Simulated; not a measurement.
# AlBH (doublet): one geometry, many settings at distance B1–H3 = 1.079 Å

What do other methods and options give for AlBH (doublet) at this geometry, and how long do they take?

Computed with an electronic-structure code, Gaussian basis. Level: the settings change from run to run.

19 further runs of the same task are left out: 4 for a mislabelled method, 12 that didn't finish, 3 set aside as unsound or not needed.

## (1) The geometry

The geometry derives from a PBE0/def2-TZVP stationary point (not a proven minimum). One bond is set to the value named and the two fragments are kept rigid.

3 atoms, charge 0, spin multiplicity 2.

Atoms are counted from 1 here; the program's logs count them from 0.

Bond lengths: B1–Al2 2.120 Å, B1–H3 1.079 Å. Angles: Al2–B1–H3 167.9°.

## (2) CASCI(3,6)/6-31G

The input, in.yaml:

```yaml
crystal:
  periodic: [false, false, false]
  atoms:
    - {symbol: B, position_ang: [0.000000, -0.084881, 0.352776]}
    - {symbol: Al, position_ang: [0.000000, -0.026250, -1.766599]}
    - {symbol: H, position_ang: [0.000000, 0.111131, 1.413823]}
basis:
  gaussian: {orbitals: 6-31G}
magnetization: {spin_polarized: false, initial_magnetization: 1}
correlation: {active_space: {window: {electrons: 3, orbitals: 6}, fixed_orbitals: true}}
scf: {lower_state_search: full}
output: {forces: true}
```

Command:

```
> dft run in.yaml --threads 1 --pin off --events-out ev --progress --plain --max-ram 2393MiB
```

What it wrote:

```text
Functional definition: HF
  name "HF"
  cite "Fock, Z. Phys. 61, 126 (1930) doi:10.1007/BF01340294"
  parent pbe
  exchange = exact_x
  correlation = 0
296 factors; integrals over basis functions are off by at most 2.0e-4 eV
mean field evaluation 1: about -7265.3828 eV, gradient 8.0e0 eV
mean field evaluation 2: about -7265.3830 eV, gradient 8.0e0 eV
mean field evaluation 4: about -7265.9639 eV, gradient 8.4e-1 eV
mean field evaluation 8: about -7265.9864 eV, gradient 1.6e-3 eV
mean field evaluation 16: about -7265.9933 eV, gradient 1.4e-1 eV
mean field evaluation 32: about -7260.3664 eV, gradient 5.4e0 eV
mean field evaluation 64: about -7265.9863 eV, gradient 1.0e-1 eV
mean field evaluation 96: about -7265.9864 eV, gradient 1.0e-4 eV
mean field evaluation 128: about -7219.8079 eV, gradient 1.0e2 eV
mean field evaluation 160: about -7265.9864 eV, gradient 1.8e-6 eV
mean field evaluation 192: about -7265.9481 eV, gradient 1.5e0 eV
mean field -7266.00012305 eV, -267.0205794503 hartree, gradient 7.8e-7 eV, S^2 0.750000; 15 other end points of the search recorded, 0 dependent functions left out
reference -7266.00012305 eV, -267.0205794503 hartree; 10, 9 occupied and 14, 15 virtual orbitals, 296 factors
state -7266.25525313 eV, -267.0299553079 hartree
the calculation of the forces begins
Total energy: -7266.25525313 eV, -267.0299553079 hartree
Atom 0 at     0.000000    -0.084881     0.352776 Å, force    -0.000000    -0.680947    -2.936195 eV/Å
Atom 1 at     0.000000    -0.026250    -1.766599 Å, force     0.000000     0.015289    -0.715972 eV/Å
Atom 2 at     0.000000     0.111131     1.413823 Å, force     0.000000     0.665657     3.652167 eV/Å
Dipole moment:    -0.000000     0.021545     0.325067 e Å
```

Wall time 0.9 s (1 thread of Arm Neoverse N1, shared host).

From the report: 44 determinants; active occupations 1.95, 1.00, 0.03, 0.02, 0.00, 0.00.

## (3) BCCD on ROHF/6-31G*

The input, in.yaml:

```yaml
crystal:
  periodic: [false, false, false]
  atoms:
    - {symbol: B, position_ang: [0.000000, -0.084881, 0.352776]}
    - {symbol: Al, position_ang: [0.000000, -0.026250, -1.766599]}
    - {symbol: H, position_ang: [0.000000, 0.111131, 1.413823]}
basis:
  gaussian: {orbitals: "6-31G*"}
magnetization: {spin_polarized: false, initial_magnetization: 1}
correlation: {method: bccd, electrons: outside_noble_gas}
```

The command is unchanged.

What it wrote:

```text
Functional definition: HF
  name "HF"
  cite "Fock, Z. Phys. 61, 126 (1930) doi:10.1007/BF01340294"
  parent pbe
  exchange = exact_x
  correlation = 0
336 factors; integrals over basis functions are off by at most 1.2e-3 eV
mean field evaluation 1: about -7265.7626 eV, gradient 8.8e0 eV
mean field evaluation 2: about -7265.7760 eV, gradient 8.8e0 eV
mean field evaluation 4: about -7266.4102 eV, gradient 8.0e-1 eV
mean field evaluation 8: about -7266.4275 eV, gradient 1.6e-1 eV
mean field evaluation 16: about -7266.4293 eV, gradient 1.0e-1 eV
mean field evaluation 32: about -7266.4412 eV, gradient 6.3e-6 eV
mean field evaluation 64: about -7261.0146 eV, gradient 5.8e0 eV
mean field evaluation 96: about -7266.4282 eV, gradient 4.3e-2 eV
mean field evaluation 128: about -7261.9570 eV, gradient 5.6e0 eV
mean field evaluation 160: about -7258.3769 eV, gradient 2.2e1 eV
mean field evaluation 192: about -7261.9004 eV, gradient 6.3e-2 eV
mean field evaluation 224: about -7266.4268 eV, gradient 3.3e-1 eV
mean field evaluation 256: about -7264.6613 eV, gradient 8.7e-2 eV
mean field evaluation 288: about -7262.1620 eV, gradient 1.9e0 eV
mean field evaluation 320: about -7264.6615 eV, gradient 1.9e-3 eV
mean field evaluation 352: about -7262.6249 eV, gradient 1.4e-3 eV
mean field evaluation 384: about -7259.3946 eV, gradient 1.2e1 eV
mean field evaluation 416: about -7266.3194 eV, gradient 2.2e0 eV
mean field evaluation 448: about -7262.6249 eV, gradient 2.1e-3 eV
mean field -7266.44123286 eV, -267.0367899368 hartree, gradient 1.4e-6 eV, S^2 0.750000; 10 other end points of the search recorded, 0 dependent functions left out
mean field evaluation 480: about -7266.6157 eV, gradient 6.7e-1 eV
mean field evaluation 512: about -7266.4643 eV, gradient 6.9e-1 eV
mean field evaluation 544: about -7266.6080 eV, gradient 1.1e0 eV
mean field evaluation 576: about -7266.6231 eV, gradient 1.9e-3 eV
mean field evaluation 608: about -7266.4974 eV, gradient 9.4e-2 eV
mean field evaluation 640: about -7266.6149 eV, gradient 2.2e-1 eV
mean field evaluation 672: about -7266.6233 eV, gradient 2.3e-1 eV
mean field evaluation 704: about -7266.5107 eV, gradient 2.6e0 eV
mean field evaluation 736: about -7266.5091 eV, gradient 2.6e-1 eV
mean field evaluation 768: about -7266.6181 eV, gradient 1.3e-1 eV
mean field evaluation 800: about -7266.6276 eV, gradient 2.8e-2 eV
mean field evaluation 832: about -7266.5943 eV, gradient 7.4e-2 eV
mean field evaluation 864: about -7266.5312 eV, gradient 1.6e-1 eV
mean field evaluation 896: about -7266.5140 eV, gradient 1.3e-1 eV
determinant -7266.44123286 eV, -267.0367899368 hartree, with singles and doubles -7269.87343913 eV, -267.1629211909 hartree
determinant -7266.42827881 eV, -267.0363138843 hartree, with singles and doubles -7269.86862760 eV, -267.1627443705 hartree
determinant -7264.66145863 eV, -266.9713844402 hartree, with singles and doubles -7268.42796859 eV, -267.1098011282 hartree
determinant -7266.44123286 eV, -267.0367899368 hartree, with singles and doubles -7269.87429050 eV, -267.1629524781 hartree
determinant -7266.42827881 eV, -267.0363138843 hartree, with singles and doubles -7269.86900282 eV, -267.1627581596 hartree
unrestricted determinant -7266.62757343 eV, -267.0436378265 hartree, S^2 1.2554
6 core orbitals not correlated: weight in the atoms' cores, before any rotation towards them, 1.000 or more for the frozen orbitals, at most 0.000 for the correlated occupied ones
reference -7266.44123286 eV, -267.0367899368 hartree; 4, 3 occupied and 26, 27 virtual orbitals, 336 factors
second order -2.55401152 eV of doubles, -0.04016468 eV of singles
cycle   1  -3.43446334 eV  change   -1.4e-3 eV  update   4.6e-3
cycle   2  -3.43178387 eV  change    2.7e-3 eV  update   1.7e-3
cycle   3  -3.43099001 eV  change    7.9e-4 eV  update   1.0e-3
cycle   4  -3.43111541 eV  change   -1.3e-4 eV  update   5.5e-4
cycle   5  -3.43120034 eV  change   -8.5e-5 eV  update   2.7e-4
cycle   6  -3.43114223 eV  change    5.8e-5 eV  update   1.5e-4
cycle   7  -3.43113931 eV  change    2.9e-6 eV  update   8.0e-5
cycle   8  -3.43114140 eV  change   -2.1e-6 eV  update   4.7e-5
cycle   9  -3.43113200 eV  change    9.4e-6 eV  update   3.0e-5
cycle  10  -3.43113282 eV  change   -8.2e-7 eV  update   1.7e-5
cycle  11  -3.43113483 eV  change   -2.0e-6 eV  update   9.0e-6
cycle  12  -3.43113718 eV  change   -2.3e-6 eV  update   4.5e-6
Total energy: -7269.87237004 eV, -267.1628819025 hartree
```

It took 5.5 s on 1 thread of Arm Neoverse N1, shared host.

From the report: correlation -3.4311 eV; largest double amplitude 0.07.

## (4) NEVPT2(3,4)/6-31G

in.yaml, as its differences from that of step 3:

```diff
@@ -7,4 +7,5 @@
 basis:
-  gaussian: {orbitals: "6-31G*"}
+  gaussian: {orbitals: 6-31G, point_charges: [{charge: 0.50, position_ang: [2.720, -0.700, 0.047]}]}
 magnetization: {spin_polarized: false, initial_magnetization: 1}
-correlation: {method: bccd, electrons: outside_noble_gas}
+correlation: {method: sc_nevpt2, electrons: outside_noble_gas, active_space: {window: {electrons: 3, orbitals: 4}}}
+scf: {lower_state_search: off}
```

Same command.

What it wrote:

```text
Functional definition: HF
  name "HF"
  cite "Fock, Z. Phys. 61, 126 (1930) doi:10.1007/BF01340294"
  parent pbe
  exchange = exact_x
  correlation = 0
these checks for a lower state are left out or cut short: stability, starts, cluster_reference, orbital_swaps, neighbouring_geometries, increment
296 factors; integrals over basis functions are off by at most 2.0e-4 eV
mean field evaluation 1: about -7265.5649 eV, gradient 7.9e0 eV
mean field evaluation 2: about -7265.5649 eV, gradient 7.9e0 eV
mean field evaluation 4: about -7266.1136 eV, gradient 6.6e-1 eV
mean field evaluation 8: about -7266.1275 eV, gradient 8.5e-3 eV
mean field -7266.12749605 eV, -267.0252603216 hartree, gradient 2.3e-6 eV, S^2 0.750000; 0 other end points of the search recorded, 0 dependent functions left out
reference -7266.12749605 eV, -267.0252603216 hartree; 10, 9 occupied and 14, 15 virtual orbitals, 296 factors
state -7266.76173322 eV, -267.0485681080 hartree
state -7266.76173322 eV, -267.0485681080 hartree; corrected -7268.01196365 eV, -267.0945132286 hartree
Total energy: -7268.01196365 eV, -267.0945132286 hartree
Checks for a lower state left out: stability, starts, cluster_reference, orbital_swaps, neighbouring_geometries, increment
```

Run time: 0.36 s. Hardware: 1 thread of Arm Neoverse N1, shared host.

From the report: 24 determinants; active occupations 1.89, 1.00, 0.06, 0.04.

## (5) CASCI(5,3)/6-31G

The input, in.yaml:

```yaml
crystal:
  periodic: [false, false, false]
  atoms:
    - {symbol: B, position_ang: [0.000000, -0.084881, 0.352776]}
    - {symbol: Al, position_ang: [0.000000, -0.026250, -1.766599]}
    - {symbol: H, position_ang: [0.000000, 0.111131, 1.413823]}
basis:
  gaussian: {orbitals: 6-31G}
magnetization: {spin_polarized: false, initial_magnetization: 1}
correlation: {active_space: {window: {electrons: 5, orbitals: 3}, fixed_orbitals: true}}
scf: {lower_state_search: off}
```

Launched as before.

What it wrote:

```text
Functional definition: HF
  name "HF"
  cite "Fock, Z. Phys. 61, 126 (1930) doi:10.1007/BF01340294"
  parent pbe
  exchange = exact_x
  correlation = 0
these checks for a lower state are left out or cut short: stability, starts, cluster_reference, orbital_swaps, neighbouring_geometries, increment
296 factors; integrals over basis functions are off by at most 2.0e-4 eV
mean field evaluation 1: about -7265.3828 eV, gradient 8.0e0 eV
mean field evaluation 2: about -7265.3830 eV, gradient 8.0e0 eV
mean field evaluation 4: about -7265.9639 eV, gradient 8.4e-1 eV
mean field evaluation 8: about -7265.9864 eV, gradient 1.6e-3 eV
mean field -7265.98641722 eV, -267.0200757702 hartree, gradient 8.4e-6 eV, S^2 0.750000; 0 other end points of the search recorded, 0 dependent functions left out
reference -7265.98641722 eV, -267.0200757702 hartree; 10, 9 occupied and 14, 15 virtual orbitals, 296 factors
state -7265.98641722 eV, -267.0200757702 hartree
Total energy: -7265.98641722 eV, -267.0200757702 hartree
Checks for a lower state left out: stability, starts, cluster_reference, orbital_swaps, neighbouring_geometries, increment
```

Run time: 0.18 s. Hardware: 1 thread of Arm Neoverse N1, shared host.

From the report: 1 determinant; active occupations 2.00, 2.00, 1.00. With so small a space the active step adds no correlation: the energy is the mean field's.

## (6) BCCD(T) on ROHF/6-31G

in.yaml, as its differences from that of step 5:

```diff
@@ -9,3 +9,4 @@
 magnetization: {spin_polarized: false, initial_magnetization: 1}
-correlation: {active_space: {window: {electrons: 5, orbitals: 3}, fixed_orbitals: true}}
-scf: {lower_state_search: off}
+correlation: {method: bccd_t, electrons: outside_noble_gas}
+accuracy: high
+output: {forces: true}
```

Same command.

What it wrote:

```text
Functional definition: HF
  name "HF"
  cite "Fock, Z. Phys. 61, 126 (1930) doi:10.1007/BF01340294"
  parent pbe
  exchange = exact_x
  correlation = 0
517 factors; integrals over basis functions are off by at most 3.6e-9 eV
mean field evaluation 1: about -7265.3826 eV, gradient 8.0e0 eV
mean field evaluation 2: about -7265.3829 eV, gradient 8.0e0 eV
mean field evaluation 4: about -7265.9639 eV, gradient 8.4e-1 eV
mean field evaluation 8: about -7265.9864 eV, gradient 1.6e-3 eV
mean field evaluation 16: about -7265.9876 eV, gradient 5.2e-2 eV
mean field evaluation 32: about -7266.0002 eV, gradient 1.6e-8 eV
mean field evaluation 64: about -7265.9864 eV, gradient 7.5e-5 eV
mean field evaluation 96: about -7265.9864 eV, gradient 2.3e-4 eV
mean field evaluation 128: about -7265.9864 eV, gradient 1.0e-4 eV
mean field evaluation 160: about -7261.5805 eV, gradient 3.0e-1 eV
mean field evaluation 192: about -7265.7283 eV, gradient 5.2e0 eV
mean field evaluation 224: about -7264.3066 eV, gradient 1.1e-2 eV
mean field evaluation 256: about -7266.0002 eV, gradient 5.4e-3 eV
mean field evaluation 288: about -7264.3066 eV, gradient 4.6e-4 eV
mean field evaluation 320: about -7261.7895 eV, gradient 2.4e0 eV
mean field evaluation 352: about -7260.4804 eV, gradient 8.4e0 eV
mean field evaluation 384: about -7266.0001 eV, gradient 6.9e-3 eV
mean field evaluation 416: about -7261.5985 eV, gradient 1.0e0 eV
mean field -7266.00015016 eV, -267.0205804465 hartree, gradient 1.4e-8 eV, S^2 0.750000; 11 other end points of the search recorded, 0 dependent functions left out
mean field evaluation 448: about -7265.9900 eV, gradient 7.2e-1 eV
mean field evaluation 480: about -7266.1345 eV, gradient 3.8e-3 eV
mean field evaluation 512: about -7265.9147 eV, gradient 1.6e0 eV
mean field evaluation 544: about -7266.1286 eV, gradient 3.5e-1 eV
mean field evaluation 576: about -7266.1345 eV, gradient 2.9e-4 eV
mean field evaluation 608: about -7266.1332 eV, gradient 1.1e-1 eV
mean field evaluation 640: about -7266.1345 eV, gradient 3.7e-3 eV
determinant -7266.00015016 eV, -267.0205804465 hartree, with singles and doubles -7268.35166767 eV, -267.1069971212 hartree
determinant -7265.98644506 eV, -267.0200767936 hartree, with singles and doubles -7268.35367683 eV, -267.1070709565 hartree
determinant -7264.30661001 eV, -266.9583439940 hartree, with singles and doubles -7267.17034431 eV, -267.0635842883 hartree
determinant -7264.28798632 eV, -266.9576595861 hartree, with singles and doubles -7267.16669628 eV, -267.0634502258 hartree
determinant -7266.00015016 eV, -267.0205804465 hartree, with singles and doubles -7268.35311489 eV, -267.1070503054 hartree
determinant -7265.98644506 eV, -267.0200767936 hartree, with singles and doubles -7268.35421019 eV, -267.1070905570 hartree
mean field evaluation 672: about -7266.0002 eV, gradient 2.0e-8 eV
6 core orbitals not correlated: weight in the atoms' cores, before any rotation towards them, 1.000 or more for the frozen orbitals, at most 0.000 for the correlated occupied ones
reference -7265.98644506 eV, -267.0200767936 hartree; 4, 3 occupied and 14, 15 virtual orbitals, 517 factors
second order -1.61403266 eV of doubles, -0.01875374 eV of singles
cycle   1  -2.36945283 eV  change   -1.7e-3 eV  update   5.2e-3
cycle   2  -2.36709203 eV  change    2.4e-3 eV  update   2.0e-3
cycle   3  -2.36645644 eV  change    6.4e-4 eV  update   1.1e-3
cycle   4  -2.36664022 eV  change   -1.8e-4 eV  update   6.6e-4
cycle   5  -2.36674918 eV  change   -1.1e-4 eV  update   5.1e-4
cycle   6  -2.36678239 eV  change   -3.3e-5 eV  update   4.4e-4
cycle   7  -2.36677055 eV  change    1.2e-5 eV  update   3.7e-4
cycle   8  -2.36677939 eV  change   -8.8e-6 eV  update   3.2e-4
cycle   9  -2.36675671 eV  change    2.3e-5 eV  update   2.8e-4
cycle  10  -2.36674035 eV  change    1.6e-5 eV  update   2.4e-4
cycle  11  -2.36676074 eV  change   -2.0e-5 eV  update   1.9e-4
cycle  12  -2.36673832 eV  change    2.2e-5 eV  update   9.8e-5
cycle  13  -2.36670910 eV  change    2.9e-5 eV  update   4.5e-5
cycle  14  -2.36670637 eV  change    2.7e-6 eV  update   2.6e-5
cycle  15  -2.36670707 eV  change   -7.0e-7 eV  update   1.7e-5
cycle  16  -2.36671200 eV  change   -4.9e-6 eV  update   9.8e-6
cycle  17  -2.36671129 eV  change    7.1e-7 eV  update   5.4e-6
cycle  18  -2.36671161 eV  change   -3.2e-7 eV  update   3.1e-6
cycle  19  -2.36671115 eV  change    4.6e-7 eV  update   1.7e-6
cycle  20  -2.36671093 eV  change    2.2e-7 eV  update   9.3e-7
cycle  21  -2.36671065 eV  change    2.8e-7 eV  update   4.2e-7
cycle  22  -2.36671058 eV  change    7.4e-8 eV  update   2.1e-7
cycle  23  -2.36671063 eV  change   -5.2e-8 eV  update   1.5e-7
cycle  24  -2.36671065 eV  change   -2.4e-8 eV  update   1.2e-7
cycle  25  -2.36671065 eV  change    4.7e-9 eV  update   1.1e-7
cycle  26  -2.36671051 eV  change    1.4e-7 eV  update   1.1e-7
cycle  27  -2.36671047 eV  change    4.5e-8 eV  update   8.4e-8
cycle  28  -2.36671045 eV  change    1.6e-8 eV  update   7.3e-8
cycle  29  -2.36671046 eV  change   -1.1e-8 eV  update   6.2e-8
cycle  30  -2.36671047 eV  change   -1.2e-8 eV  update   5.1e-8
cycle  31  -2.36671047 eV  change    1.3e-9 eV  update   3.5e-8
cycle  32  -2.36671047 eV  change  -4.5e-10 eV  update   1.9e-8
cycle  33  -2.36671047 eV  change   3.0e-10 eV  update   9.8e-9
cycle  34  -2.36671047 eV  change   -1.2e-9 eV  update   5.4e-9
cycle  35  -2.36671048 eV  change   -1.2e-9 eV  update   2.9e-9
cycle  36  -2.36671048 eV  change  -5.3e-10 eV  update   1.3e-9
cycle  37  -2.36671048 eV  change  -1.5e-10 eV  update  5.8e-10
perturbative correction -0.05116875 eV, -0.0018804167 hartree
the calculation of the forces begins
Total energy: -7268.40432429 eV, -267.1089322161 hartree
Atom 0 at     0.000000    -0.084881     0.352776 Å, force    -0.000000    -0.853781    -3.216937 eV/Å
Atom 1 at     0.000000    -0.026250    -1.766599 Å, force     0.000000     0.044913    -0.964488 eV/Å
Atom 2 at     0.000000     0.111131     1.413823 Å, force     0.000000     0.808868     4.181425 eV/Å
Dipole moment:    -0.000000    -0.061433     0.268772 e Å
```

It took 5 s on 1 thread of Arm Neoverse N1, shared host.

From the report: correlation -2.4179 eV; largest double amplitude 0.11.

(Part 1 of 2 ends here.)
